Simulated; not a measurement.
# LiPH₂ (triplet): wave-function methods side by side at distance P1–H4 = 1.727 Å, 6-31G, part 2 of 2

Gaussian basis; 6-31G, core rule «outside noble gas», up to 6 orbitals frozen.

**9. CASSCF and MRCISD+Q, 4 electrons in 4 orbitals**

in.yaml reads:

```yaml
crystal:
  periodic: [false, false, false]
  atoms:
    - {symbol: P, position_ang: [0.000000, 0.034750, 0.486787]}
    - {symbol: Li, position_ang: [0.000000, 0.006321, -2.579617]}
    - {symbol: H, position_ang: [0.000000, 0.511731, 1.834713]}
    - {symbol: H, position_ang: [0.000000, -1.623122, 0.970511]}
basis:
  gaussian: {orbitals: 6-31G}
magnetization: {spin_polarized: false, initial_magnetization: 2}
correlation: {method: fic_mrcisd_q, electrons: outside_noble_gas, active_space: {window: {electrons: 4, orbitals: 4}}}
```

Run with:

```bash
$ dft run in.yaml --threads 1 --pin off --events-out ev --progress --plain --max-ram 2393MiB
```

The log of the run, shortened:

```text
Functional definition: HF
  name "HF"
  cite "Fock, Z. Phys. 61, 126 (1930) doi:10.1007/BF01340294"
  parent pbe
[...]
330 factors; integrals over basis functions are off by at most 2.7e-4 eV
[...]
mean field -9502.70254530 eV, -349.2178773767 hartree, gradient 3.3e-6 eV, S^2 2.000000; 2 other end points of the search recorded, 0 dependent functions left out
reference -9502.70254530 eV, -349.2178773767 hartree; 11, 9 occupied and 15, 17 virtual orbitals, 330 factors
state -9503.43428754 eV, -349.2447684078 hartree
contracted CI cycle   1: correlation 0.00000000 eV, 0.0000000000 hartree, residual 7.44e0 eV
contracted CI cycle   2: correlation -1.27879691 eV, -0.0469949195 hartree, residual 1.38e0 eV
contracted CI cycle   3: correlation -1.33101752 eV, -0.0489139917 hartree, residual 4.30e-1 eV
contracted CI cycle   4: correlation -1.33557174 eV, -0.0490813562 hartree, residual 1.48e-1 eV
contracted CI cycle   5: correlation -1.33617783 eV, -0.0491036297 hartree, residual 5.47e-2 eV
contracted CI cycle   6: correlation -1.33628033 eV, -0.0491073963 hartree, residual 2.06e-2 eV
contracted CI cycle   7: correlation -1.33629299 eV, -0.0491078615 hartree, residual 7.49e-3 eV
contracted CI cycle   8: correlation -1.33629445 eV, -0.0491079154 hartree, residual 2.50e-3 eV
contracted CI cycle   9: correlation -1.33629463 eV, -0.0491079217 hartree, residual 8.51e-4 eV
state -9503.43428754 eV, -349.2447684078 hartree; corrected -9504.82400862 eV, -349.2958397155 hartree
Total energy: -9504.82400862 eV, -349.2958397155 hartree
```

Wall time 0.57 s (1 thread of Intel Xeon at 2.60GHz, shared host).

From the report: 18 determinants; active occupations 1.93, 1.00, 1.00, 0.07.

**10. CASSCF and NEVPT2, 4 electrons in 4 orbitals**

Edit in.yaml of step 9 so:

```diff
@@ -10,2 +10,2 @@
 magnetization: {spin_polarized: false, initial_magnetization: 2}
-correlation: {method: fic_mrcisd_q, electrons: outside_noble_gas, active_space: {window: {electrons: 4, orbitals: 4}}}
+correlation: {method: sc_nevpt2, electrons: outside_noble_gas, active_space: {window: {electrons: 4, orbitals: 4}}}
```

The command is unchanged.

The log of the run:

```text
Functional definition: HF
  name "HF"
  cite "Fock, Z. Phys. 61, 126 (1930) doi:10.1007/BF01340294"
  parent pbe
  exchange = exact_x
  correlation = 0
330 factors; integrals over basis functions are off by at most 2.7e-4 eV
mean field evaluation 1: about -9502.2644 eV, gradient 6.4e0 eV
mean field evaluation 2: about -9502.3040 eV, gradient 6.5e0 eV
mean field evaluation 4: about -9502.6960 eV, gradient 4.3e-1 eV
mean field evaluation 8: about -9502.7025 eV, gradient 1.4e-3 eV
mean field evaluation 16: about -9502.5728 eV, gradient 1.4e0 eV
mean field -9502.70254530 eV, -349.2178773767 hartree, gradient 3.3e-6 eV, S^2 2.000000; 2 other end points of the search recorded, 0 dependent functions left out
reference -9502.70254530 eV, -349.2178773767 hartree; 11, 9 occupied and 15, 17 virtual orbitals, 330 factors
state -9503.43428754 eV, -349.2447684078 hartree
state -9503.43428754 eV, -349.2447684078 hartree; corrected -9504.44192685 eV, -349.2817984695 hartree
Total energy: -9504.44192685 eV, -349.2817984695 hartree
```

Wall time 0.42 s (1 thread of Intel Xeon at 2.60GHz, shared host).

From the report: 18 determinants; active occupations 1.93, 1.00, 1.00, 0.07.

**11. Full CI**

Edit in.yaml of step 10 so:

```diff
@@ -10,2 +10,2 @@
 magnetization: {spin_polarized: false, initial_magnetization: 2}
-correlation: {method: sc_nevpt2, electrons: outside_noble_gas, active_space: {window: {electrons: 4, orbitals: 4}}}
+correlation: {method: fci, electrons: outside_noble_gas}
```

Launched as before.

The log of the run:

```text
Functional definition: HF
  name "HF"
  cite "Fock, Z. Phys. 61, 126 (1930) doi:10.1007/BF01340294"
  parent pbe
  exchange = exact_x
  correlation = 0
537 factors; integrals over basis functions are off by at most 2.4e-7 eV
mean field evaluation 1: about -9502.2644 eV, gradient 6.4e0 eV
mean field evaluation 2: about -9502.3040 eV, gradient 6.5e0 eV
mean field evaluation 4: about -9502.6960 eV, gradient 4.3e-1 eV
mean field evaluation 8: about -9502.7026 eV, gradient 1.4e-3 eV
mean field evaluation 16: about -9502.5677 eV, gradient 1.4e0 eV
mean field -9502.70259974 eV, -349.2178793774 hartree, gradient 3.3e-6 eV, S^2 2.000000; 2 other end points of the search recorded, 0 dependent functions left out
mean field evaluation 32: about -9502.7590 eV, gradient 2.6e-1 eV
6 core orbitals not correlated: weight in the atoms' cores, before any rotation towards them, 1.000 or more for the frozen orbitals, at most 0.000 for the correlated occupied ones
reference -9502.70259974 eV, -349.2178793774 hartree; 5, 3 occupied and 15, 17 virtual orbitals, 537 factors
state -9504.81954841 eV, -349.2956758060 hartree
Total energy: -9504.81954841 eV, -349.2956758060 hartree
```

It took 47 s on 1 thread of Intel Xeon at 2.60GHz, shared host; peak memory 1.1 GiB.

From the report: 11,708,928 determinants, symmetry A''.

**12. Natural occupations**

Natural occupations of the FCI state about the gap (report; correlated orbitals 1 to 10): 1.980, 1.961, 1.925, 0.997, 0.995, 0.073, 0.035, 0.010, 0.007, 0.005. The count of effectively unpaired electrons, Σ n²(2 − n)², is 2.05; a single determinant of this spin has 2.

**13. Misses and costs**

The yardstick is full CI for this spin, exact in this basis with these frozen cores. Rows without a time come out of other runs: HF, MP2 and CCSD of CCSD(T), CCSDT of CCSDT(Q), CASSCF and MRCISD of the multireference runs.

Differences are taken before rounding.

```
       method  energy from the lowest ROHF (kcal/mol)  from FCI (kcal/mol)    time
          ROHF                                   0.00               +48.82        
          UHF                                  -1.49               +47.33        
         RMP2                                 -34.36               +14.46        
         UMP2                                 -34.26               +14.56        
         CISD                                 -46.30                +2.52  0.48 s
        RCCSD                                 -48.05                +0.77        
        UCCSD                                 -48.04                +0.78        
     RCCSD(T)                                 -48.60                +0.22  0.69 s
     UCCSD(T)                                 -48.59                +0.23  0.84 s
      BCCD(T)                                 -48.59                +0.23  0.78 s
       RCCSDT                                 -48.77                +0.05        
       UCCSDT                                 -48.77                +0.05        
    RCCSDT(Q)                                 -48.81                +0.01   2.7 s
    UCCSDT(Q)                                 -48.81                +0.01   2.8 s
  CASSCF pair                                 -16.87               +31.94        
  NEVPT2 pair                                 -40.11                +8.71  0.42 s
  MRCISD pair                                 -47.69                +1.13        
MRCISD+Q pair                                 -48.92                -0.10  0.57 s
          FCI                                 -48.82                    0    47 s
```

Among the levels timed on like hardware and quicker than the yardstick, those that no quicker one beats, quickest first: NEVPT2 pair (0.42 s, +8.71 kcal/mol); CISD (0.48 s, +2.52 kcal/mol); MRCISD+Q pair (0.57 s, -0.10 kcal/mol); RCCSDT(Q) (2.7 s, +0.01 kcal/mol); UCCSDT(Q) (2.8 s, +0.01 kcal/mol). Runs this short are mostly start-up, so their order is noise.

**14. Summary of results**

The summary covers parts 1 to 2.

```
                         quantity                                                                                           value
          FCI from the ROHF energy                                                                                      -2.1170 eV
                    RMP2 from FCI                                                                                 +14.46 kcal/mol
                    UMP2 from FCI                                                                                 +14.56 kcal/mol
                   RCCSD from FCI                                                                                  +0.77 kcal/mol
                RCCSD(T) from FCI                                                                                  +0.22 kcal/mol
                UCCSD(T) from FCI                                                                                  +0.23 kcal/mol
               RCCSDT(Q) from FCI                                                                                  +0.01 kcal/mol
               UCCSDT(Q) from FCI                                                                                  +0.01 kcal/mol
             NEVPT2 pair from FCI                                                                                  +8.71 kcal/mol
           MRCISD+Q pair from FCI                                                                                  -0.10 kcal/mol
levels within 1 kcal/mol (43 meV)  RCCSD, UCCSD, RCCSD(T), UCCSD(T), BCCD(T), RCCSDT, UCCSDT, RCCSDT(Q), UCCSDT(Q), MRCISD+Q pair
                    T1 diagnostic                                                                                           0.018
   effectively unpaired electrons                                                                                            2.05
```

**Reading.** RCCSD(T) misses by +0.22 kcal/mol, 0.5 % of the correlation energy. MRCISD+Q pair falls below full CI: the +Q correction isn't variational, and the cores differ from full CI's. One determinant dominates. Of the multireference levels listed MRCISD+Q pair comes nearest in total energy (-0.10 kcal/mol), which doesn't show that its space is the better one. These misses are within one basis, not against nature; the frozen cores of restricted and unrestricted runs differ, which can shift their rows.

Levels on UHF freeze UHF's core orbitals, full CI those of ROHF, so the U rows can settle a little off it for that reason alone.

With open shells the CI space here admits some triples and quadruples, so it is larger than plain CISD.
